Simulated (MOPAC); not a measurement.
MOPAC input (PM3):

```
PM3 FORCE THERMO(298,298) PRECISE LET UHF MS=0.5 GEO-OK AUX(PRECISION=9) THREADS=1
C3H7O

O    -0.03782158 1   -0.66626287 1    0.05517023 1
C    -0.04158736 1    0.75337216 1   -0.05858664 1
C     1.23512440 1   -1.23586149 1   -0.09062593 1
C    -1.41863239 1    1.22929057 1    0.10923078 1
H     0.61735392 1    1.20268753 1    0.71347696 1
H     0.35352442 1    1.06078437 1   -1.04931931 1
H     1.04559041 1   -2.30582353 1    0.02426490 1
H     1.66680105 1   -1.03515235 1   -1.07878113 1
H     1.93232115 1   -0.89292141 1    0.68354603 1
H    -2.24704923 1    0.55536541 1    0.28779926 1
H    -1.63364564 1    2.28849637 1    0.05577142 1
```

Output:

```
 *******************************************************************************
 **                                                                           **
 **                              MOPAC v23.2.5                                **
 **                                                                           **
 *******************************************************************************
 ** MOPAC's Digital Object Identifier: https://doi.org/10.5281/zenodo.6511958 **
 **                                                                           **
 ** Please cite the open-source release paper for use of this MOPAC version:  **
 ** J. E. Moussa and J. J. P. Stewart (2026)                                  **
 ** MOPAC: An open-source semiempirical molecular orbital program             **
 ** J. Open Source Softw., 11(119), 8025, https://doi.org/10.21105/joss.08025 **
 *******************************************************************************

                              PM3 CALCULATION RESULTS

 *******************************************************************************
 *  PM3        - The PM3 Hamiltonian to be used
 *  GEO-OK     - OVERRIDE INTERATOMIC DISTANCE AND OTHER SAFETY CHECKS
 *  UHF        - UNRESTRICTED HARTREE-FOCK CALCULATION
 *  MS=        - IN MECI, MAGNETIC COMPONENT OF SPIN =  0.5
 *  LET        - OVERRIDE SOME SAFETY CHECKS
 *  PRECISE    - TIGHTER CRITERIA TO BE USED
 *  FORCE      - FORCE CALCULATION SPECIFIED
 *  AUX        - OUTPUT AUXILIARY INFORMATION
 *  THERMO     - THERMODYNAMIC QUANTITIES TO BE CALCULATED
 *******************************************************************************
PM3 FORCE THERMO(298,298) PRECISE LET UHF MS=0.5 GEO-OK AUX(PRECISION=9) THREADS=1
 C3H7O

   ATOM   CHEMICAL          X               Y               Z
  NUMBER   SYMBOL      (ANGSTROMS)     (ANGSTROMS)     (ANGSTROMS)

     1       O         -0.03782158  *  -0.66626287  *   0.05517023  *
     2       C         -0.04158736  *   0.75337216  *  -0.05858664  *
     3       C          1.23512440  *  -1.23586149  *  -0.09062593  *
     4       C         -1.41863239  *   1.22929057  *   0.10923078  *
     5       H          0.61735392  *   1.20268753  *   0.71347696  *
     6       H          0.35352442  *   1.06078437  *  -1.04931931  *
     7       H          1.04559041  *  -2.30582353  *   0.02426490  *
     8       H          1.66680105  *  -1.03515235  *  -1.07878113  *
     9       H          1.93232115  *  -0.89292141  *   0.68354603  *
    10       H         -2.24704923  *   0.55536541  *   0.28779926  *
    11       H         -1.63364564  *   2.28849637  *   0.05577142  *

          CARTESIAN COORDINATES

    NO.       ATOM           X           Y           Z

     1         O         -0.0378     -0.6663      0.0552
     2         C         -0.0416      0.7534     -0.0586
     3         C          1.2351     -1.2359     -0.0906
     4         C         -1.4186      1.2293      0.1092
     5         H          0.6174      1.2027      0.7135
     6         H          0.3535      1.0608     -1.0493
     7         H          1.0456     -2.3058      0.0243
     8         H          1.6668     -1.0352     -1.0788
     9         H          1.9323     -0.8929      0.6835
    10         H         -2.2470      0.5554      0.2878
    11         H         -1.6336      2.2885      0.0558

[...]
 VIBRATION         23   10A"          ATOM PAIR      ENERGY CONTRIBUTION    RADIAL
 FREQUENCY          3034.88         C  3 -- H  9         +48.9% ( 72.2%)     96.7%
 TRANSITION DIPOLE   0.1621         C  3 -- H  8         +48.9% ( 72.2%)     96.8%
 TRAVEL (Ang.)       0.2073         O  1 -- C  3          +1.1% ( 10.7%)      0.0%
 REDUCED MASS        0.5170         C  3 -- H  7          +1.0% ( 10.4%)      0.0%
 EFFECTIVE MASS      1.5377
 FORCE CONSTANT      2.8053

 VIBRATION         24   14A'          ATOM PAIR      ENERGY CONTRIBUTION    RADIAL
 FREQUENCY          3071.71         C  3 -- H  8         +42.0% ( 65.6%)     94.4%
 TRANSITION DIPOLE   0.1079         C  3 -- H  9         +42.0% ( 65.6%)     94.5%
 TRAVEL (Ang.)       0.2312         C  3 -- H  7         +14.9% ( 39.1%)     93.8%
 REDUCED MASS        0.4105         O  1 -- C  3          +1.0% (  9.9%)     15.4%
 EFFECTIVE MASS      1.4196
 FORCE CONSTANT      2.2822

 VIBRATION         25   15A'          ATOM PAIR      ENERGY CONTRIBUTION    RADIAL
 FREQUENCY          3144.67         C  3 -- H  7         +86.4% ( 91.8%)     99.9%
 TRANSITION DIPOLE   0.0872         C  3 -- H  8          +6.1% ( 24.5%)     62.2%
 TRAVEL (Ang.)       0.1753         C  3 -- H  9          +6.1% ( 24.5%)     62.2%
 REDUCED MASS        0.6978         O  1 -- C  3          +0.5% (  7.2%)     21.8%
 EFFECTIVE MASS      1.2424
 FORCE CONSTANT      4.0654

 VIBRATION         26   16A'          ATOM PAIR      ENERGY CONTRIBUTION    RADIAL
 FREQUENCY          3145.04         C  4 -- H 11         +50.8% ( 71.0%)     95.9%
 TRANSITION DIPOLE   0.2305         C  4 -- H 10         +47.9% ( 68.9%)     95.2%
 TRAVEL (Ang.)       0.2120         C  2 -- C  4          +0.6% (  7.8%)     99.8%
 REDUCED MASS        0.4772         C  3 -- H  7          +0.6% (  7.8%)     99.9%
 EFFECTIVE MASS      1.2604
 FORCE CONSTANT      2.7813

 VIBRATION         27   17A'          ATOM PAIR      ENERGY CONTRIBUTION    RADIAL
 FREQUENCY          3187.20         C  4 -- H 10         +50.7% ( 72.8%)     97.6%
 TRANSITION DIPOLE   0.2731         C  4 -- H 11         +47.9% ( 70.7%)     97.2%
 TRAVEL (Ang.)       0.1984         C  2 -- C  4          +1.3% ( 11.6%)      0.1%
 REDUCED MASS        0.5374
 EFFECTIVE MASS      1.6132
 FORCE CONSTANT      3.2163

      SYMMETRY NUMBER FOR POINT-GROUP Cs  =  1

          SYSTEM IS A GROUND STATE

 C3H7O

          MOLECULE IS NOT LINEAR

          THERE ARE 27 GENUINE VIBRATIONS IN THIS SYSTEM
          THIS THERMODYNAMICS CALCULATION IS LIMITED TO
          MOLECULES WHICH HAVE NO INTERNAL ROTATIONS

                    CALCULATED THERMODYNAMIC PROPERTIES
                                          *
   TEMP. (K)   PARTITION FUNCTION   H.O.F.    ENTHALPY  HEAT CAPACITY ENTROPY
                                   KCAL/MOL   CAL/MOLE    CAL/K/MOL  CAL/K/MOL

 298.00  VIB.     0.1392D+02                  1877.2583    12.9933    11.5323
         ROT.     0.3699D+05                   888.2803     2.9808    23.8833
         INT.     0.5149D+06                  2765.5387    15.9741    35.4156
         TRA.     0.4391D+27                  1480.4672     4.9680    38.1474
         TOT.                      -19.953    4246.0058    20.9421    73.5630

   *: NOTE: HEATS OF FORMATION ARE RELATIVE TO THE
            ELEMENTS IN THEIR STANDARD STATE AT 298K
              (=  Standard Enthalpy of Formation).

            Hvib:  Zero-point energy is not included.
                   frequencies of less than zero cm-1 are not included.
            Hrot = (3/2)RT
            Htra = (3/2)RT + pV = (5/2)RT

            Heat capacity is Cp, not Cv

          For more information, see: HTTP://OpenMOPAC.net/Manual/thermochemistry.html

           FORCE CONSTANT IN CARTESIAN COORDINATES (Millidynes/A)

    ATOM   CHEMICAL       X               Y               Z
   NUMBER   SYMBOL  FORCE CONSTANT  FORCE CONSTANT  FORCE CONSTANT

      1       O        7.072690        6.844195        0.820436
      2       C        8.599656        9.538539        7.262078
      3       C        8.980568        8.974655        8.033844
      4       C        9.377650        9.578876        0.934090
      5       H        1.095451        1.496542        3.370836
      6       H        1.095718        1.499739        3.367371
      7       H        5.284975        0.866855        0.623673
      8       H        0.991707        1.794649        3.732471
      9       H        0.991453        1.790916        3.736457
     10       H        2.568516        3.658618        0.108630
     11       H        5.318481        0.860866        0.097741

 **********************
 *                    *
 * JOB ENDED NORMALLY *
 *                    *
 **********************

 == MOPAC DONE ==
```
